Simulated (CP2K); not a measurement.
# CClF3 (SMILES FC(F)(F)Cl) at PBE0/def2-SVPD

Aim: the energy of CClF3. 

The calculation is run with CP2K 2026.2.

2 further runs of the same task are left out: 2 that didn't finish.

**Measured values to compare with.**

From NIST CCCBDB, for the gas: dipole moment 0.5 D.

The runs below are set against these values where they give the same quantity.

### 1 The molecule

The species is CClF3 (5 atoms), meant as a singlet with charge 0. SMILES: `FC(F)(F)Cl`. The coordinates come from a PBE0-D4/def2-TZVP relaxation.

Bond lengths: F1–C2 1.322 Å, C2–F3 1.322 Å, C2–F4 1.322 Å, C2–Cl5 1.756 Å. Angles: F1–C2–F3 108.7°, F1–C2–F4 108.7°, F1–C2–Cl5 110.2°, F3–C2–F4 108.7°, F3–C2–Cl5 110.2°, F4–C2–Cl5 110.2°.

### 2 The energy at PBE0/def2-SVPD

The input, gas.inp:

```
&GLOBAL
  PROJECT gas
  RUN_TYPE ENERGY
  PRINT_LEVEL MEDIUM
&END GLOBAL
&FORCE_EVAL
  METHOD Quickstep
  &DFT
    BASIS_SET_FILE_NAME ./def2_svpd.basis
    POTENTIAL_FILE_NAME POTENTIAL
    CHARGE 0
    MULTIPLICITY 1
    &QS
      METHOD GAPW
      EPS_DEFAULT 1.0E-10
    &END QS
    &MGRID
      CUTOFF 280
      REL_CUTOFF 50
      NGRIDS 4
    &END MGRID
    &POISSON
      PERIODIC NONE
      POISSON_SOLVER MULTIPOLE
    &END POISSON
    &SCF
      SCF_GUESS ATOMIC
      EPS_SCF 1.0E-07
      MAX_SCF 150
      ADDED_MOS 10
      &DIAGONALIZATION
        ALGORITHM STANDARD
      &END DIAGONALIZATION
      &MIXING
        METHOD DIRECT_P_MIXING
        ALPHA 0.4
      &END MIXING
    &END SCF
    &XC
      &XC_FUNCTIONAL
        &HYB_GGA_XC_PBEH
        &END HYB_GGA_XC_PBEH
      &END XC_FUNCTIONAL
      &HF
        FRACTION 0.25
        &SCREENING
          EPS_SCHWARZ 1.0E-10
          SCREEN_ON_INITIAL_P F
        &END SCREENING
        &INTERACTION_POTENTIAL
          POTENTIAL_TYPE COULOMB
        &END INTERACTION_POTENTIAL
        &MEMORY
          MAX_MEMORY 1050
        &END MEMORY
      &END HF
    &END XC
    &PRINT
      &MOMENTS
        PERIODIC F
        REFERENCE COM
        MAX_MOMENT 1
      &END MOMENTS
      &MO ON
        ENERGIES T
        OCCUPATION_NUMBERS T
        NDIGITS 6
        &EACH
          QS_SCF 0
        &END EACH
        ADD_LAST NUMERIC
      &END MO
      &LOWDIN ON
      &END LOWDIN
      &HIRSHFELD OFF
      &END HIRSHFELD
      &MO_MOLDEN ON
        NDIGITS 8
      &END MO_MOLDEN
    &END PRINT
  &END DFT
  &SUBSYS
    &CELL
      ABC [angstrom] 10.7 11.1 10.7
      PERIODIC NONE
    &END CELL
    &COORD
      F      5.782650     5.336950     6.392050
      C      5.566750     5.235350     5.092050
      F      4.319350     4.843250     4.898850
      F      6.380650     4.318850     4.597450
      Cl     5.845250     6.781150     4.307950
    &END COORD
    &KIND F
      BASIS_SET def2-SVPD
      POTENTIAL ALL
      LEBEDEV_GRID 194
      RADIAL_GRID 100
    &END KIND
    &KIND C
      BASIS_SET def2-SVPD
      POTENTIAL ALL
      LEBEDEV_GRID 194
      RADIAL_GRID 100
    &END KIND
    &KIND Cl
      BASIS_SET def2-SVPD
      POTENTIAL ALL
      LEBEDEV_GRID 194
      RADIAL_GRID 100
    &END KIND
  &END SUBSYS
&END FORCE_EVAL
```

Launch:

```bash
$ OMP_NUM_THREADS=1 cp2k.psmp gas.inp > gas.out
```

Output:

```text
CP2K| version string:                                       CP2K version 2026.2
 CP2K| Input file name                                                   gas.inp

 GLOBAL| Basis set file name                                   ./def2_svpd.basis
 GLOBAL| Potential file name                                           POTENTIAL
 GLOBAL| Coordinate file name                                      __STD_INPUT__
 GLOBAL| Method name                                                        CP2K
 GLOBAL| Project name                                                        gas
 GLOBAL| Run type                                                         ENERGY
 GLOBAL| FFT library                                                       FFTW3
 GLOBAL| Diagonalization library                                       ScaLAPACK
 GLOBAL| Global print level                                               MEDIUM
 GLOBAL| Total number of message passing processes                             1
 GLOBAL| Number of threads for this process                                    1
 GLOBAL| CPU model name                                                  UNKNOWN

 CELL| Volume [angstrom^3]:                                          1270.839000
 CELL| Vector a [angstrom]:      10.700     0.000     0.000   |a| =    10.700000
 CELL| Vector b [angstrom]:       0.000    11.100     0.000   |b| =    11.100000
 CELL| Vector c [angstrom]:       0.000     0.000    10.700   |c| =    10.700000
 CELL| Angle (b,c), alpha [degree]:                                    90.000000
 CELL| Angle (a,c), beta  [degree]:                                    90.000000
 CELL| Angle (a,b), gamma [degree]:                                    90.000000
 CELL| Numerically orthorhombic:                                             YES
 CELL| Periodicity                                                          NONE

 GENERATE|  Preliminary Number of Bonds generated:                             0
 GENERATE|  Achieved consistency in connectivity generation.

 PW_GRID| Information for grid number                                          1
 PW_GRID| Cutoff [a.u.]                                                     25.8
 PW_GRID| spherical cutoff:                                                   NO
 PW_GRID|   Bounds   1              0      49                Points:          50
 PW_GRID|   Bounds   2              0      49                Points:          50
 PW_GRID|   Bounds   3              0      49                Points:          50
 PW_GRID| Volume element (a.u.^3)  0.6861E-01     Volume (a.u.^3)      8576.0468
 PW_GRID| Grid span                                                    HALFSPACE

 DFT| Spin restricted Kohn-Sham (RKS) calculation                            RKS
 DFT| Multiplicity                                                             1
 DFT| Number of spin states                                                    1
 DFT| Charge                                                                   0
 DFT| Self-interaction correction (SIC)                                       NO
 DFT| Cutoffs: density                                              1.000000E-10
 DFT|          gradient                                             1.000000E-10
 DFT|          tau                                                  1.000000E-10
 DFT|          cutoff_smoothing_range                               0.000000E+00
 DFT| XC density smoothing                                                  NONE
 DFT| XC derivatives                                                          PW

 FUNCTIONAL| HYB_GGA_XC_PBEH:
 FUNCTIONAL| {scale=1.000, spin-unpolarized}

[... 215 lines left out ...]
  Step     Update method      Time    Convergence         Total energy    Change
[... 1 line left out ...]
  Decoupling Energy:                                               0.0000303154
[... 2 lines left out ...]
  Decoupling Energy:                                               0.0000315998
[... 1 line left out ...]
  Decoupling Energy:                                               0.0000374424
[... 1 line left out ...]
  Decoupling Energy:                                               0.0000389011
[... 1 line left out ...]
  Decoupling Energy:                                               0.0000387714
[... 1 line left out ...]
  Decoupling Energy:                                               0.0000382569
[... 1 line left out ...]
  Decoupling Energy:                                               0.0000377530
[... 1 line left out ...]
  Decoupling Energy:                                               0.0000365282
[... 1 line left out ...]
  Decoupling Energy:                                               0.0000365422
[... 1 line left out ...]
  Decoupling Energy:                                               0.0000365438
[... 1 line left out ...]
  Decoupling Energy:                                               0.0000365438
[... 1 line left out ...]
  Decoupling Energy:                                               0.0000365435
[... 1 line left out ...]
  Decoupling Energy:                                               0.0000365436
[... 1 line left out ...]
  Decoupling Energy:                                               0.0000365436
[... 2 lines left out ...]
  *** SCF run converged in    14 steps ***

  Electronic density on regular grids:        -30.3663909335       19.6336090665
  Core density on regular grids:               50.0000000000        0.0000000000
  Hard and soft densities (Lebedev):         -102.6328975882      -82.9992943535
  Total Rho_soft + Rho1_hard - Rho1_soft      -49.9999941683
  Total charge density (r-space):               0.0000058317
  Total Rho_soft + Rho0_soft (g-space):         0.0000055261

  Overlap energy of the core charge distribution:               0.00000010599671
  Self energy of the core charge distribution:               -541.64534207015492
  Core Hamiltonian energy:                                   -286.78507985669575
  Hartree energy:                                              78.17390289293473
  Exchange-correlation energy:                                -12.50985349165342
  Hartree-Fock Exchange energy:                               -15.69818593648618

  GAPW| Exc from hard and soft atomic rho1:                   -36.31018517874390
  GAPW| local Eh = 1 center integrals:                         17.78758313566983

  Total energy:                                              -796.98716039913302

 MO| EIGENVALUES AND OCCUPATION NUMBERS
 MO|
 MO|  Index      Eigenvalue [a.u.]        Eigenvalue [eV]             Occupation
 MO|      1            -101.734991           -2768.349896               2.000000
 MO|      2             -24.854707            -676.330972               2.000000
 MO|      3             -24.854622            -676.328658               2.000000
[... 31 lines of this table left out ...]
 MO|     35               0.145452               3.957947               0.000000
 MO| Sum:                                                              50.000000
 MO| E(Fermi):           -0.373907 a.u.        -10.174530 eV
 MO| Band gap:            0.366441 a.u.          9.971366 eV

 !-----------------------------------------------------------------------------!
                     Mulliken Population Analysis

 #  Atom  Element  Kind  Atomic population                           Net charge
       1     F        1          9.372892                             -0.372892
       2     C        2          4.491242                              1.508758
       3     F        1          9.372948                             -0.372948
       4     F        1          9.373083                             -0.373083
       5     Cl       3         17.389834                             -0.389834
 # Total charge                             50.000000                 -0.000000

 !-----------------------------------------------------------------------------!

 LOWDIN POPULATION ANALYSIS

 #  Atom  Element  Kind  Atomic population                           Net charge
       1     F        1          9.096855                             -0.096855
       2     C        2          6.253905                             -0.253905
       3     F        1          9.096955                             -0.096955
       4     F        1          9.097062                             -0.097062
       5     Cl       3         16.455223                              0.544777
 # Total charge                             50.000000                 -0.000000

 ELECTRIC/MAGNETIC MOMENTS
  Reference Point [Bohr]             10.62346600     10.46996502      9.33009312
  Charges
    Electronic=    -50.00000000    Core=    50.00000000    Total=    -0.00000000
  Dipoles are based on the traditional operator.
  Dipole moment [Debye]
    X=  0.5326007E-01 Y=  0.3000530E+00 Z= -0.1494972E+00  Total=      0.3394376

 ENERGY| Total FORCE_EVAL ( QS ) energy [hartree]           -796.987160399133018

 MEMORY| Estimated peak process memory [MiB]                                 803

 -------------------------------------------------------------------------------
 ----                             MULTIGRID INFO                            ----
 -------------------------------------------------------------------------------
 count for grid        1:           8371          cutoff [a.u.]          140.00
 count for grid        2:           1552          cutoff [a.u.]           46.67
 count for grid        3:           1086          cutoff [a.u.]           15.56
 count for grid        4:            305          cutoff [a.u.]            5.19
 total gridlevel count  :          11314

 -------------------------------------------------------------------------------
 -                                                                             -
 -                                T I M I N G                                  -
 -                                                                             -
 -------------------------------------------------------------------------------
 SUBROUTINE                       CALLS  ASD         SELF TIME        TOTAL TIME
                                MAXIMUM       AVERAGE  MAXIMUM  AVERAGE  MAXIMUM
 CP2K                                 1  1.0    0.019    0.019   32.522   32.522
 qs_energies                          1  2.0    0.000    0.000   32.170   32.170
 scf_env_do_scf                       1  3.0    0.000    0.000   31.966   31.966
 scf_env_do_scf_inner_loop           14  4.0    0.001    0.001   31.966   31.966
 qs_ks_update_qs_env                 14  5.0    0.000    0.000   30.228   30.228
 rebuild_ks_matrix                   14  6.0    0.000    0.000   30.227   30.227
 qs_ks_build_kohn_sham_matrix        14  7.0    0.002    0.002   30.227   30.227
 qs_vxc_create                       14  8.0    0.000    0.000   12.643   12.643
 xc_vxc_pw_create                    14  9.0    0.092    0.092   12.643   12.643
 hfx_ks_matrix                       14  8.0    0.000    0.000   10.276   10.276
 integrate_four_center               14  9.0    0.003    0.003   10.275   10.275
 xc_rho_set_and_dset_create          14 10.0    0.066    0.066    9.870    9.870
 xc_functional_eval                 154 10.1    0.001    0.001    9.537    9.537
 libxc_lda_eval                     154 11.1    9.534    9.534    9.536    9.536
 integrate_four_center_main          14 10.0    0.002    0.002    8.011    8.011
 -------------------------------------------------------------------------------

 -------------------------------------------------------------------------------
```

Wall time 33 s (1 thread of Arm Neoverse V1, shared host); peak memory 0.78 GiB.

### 3 Summary of results

Level: PBE0/def2-SVPD.

| quantity | value |
| --- | --- |
| total energy | -796.98716 Eh |
| dipole moment | 0.34 D |
| HOMO energy | -10.17 eV |
| LUMO energy | -0.20 eV |
| HOMO–LUMO gap | 9.97 eV |

In words: The measured dipole moment is 0.50 D (NIST CCCBDB); the computed value is 0.16 D (32 %) too low.
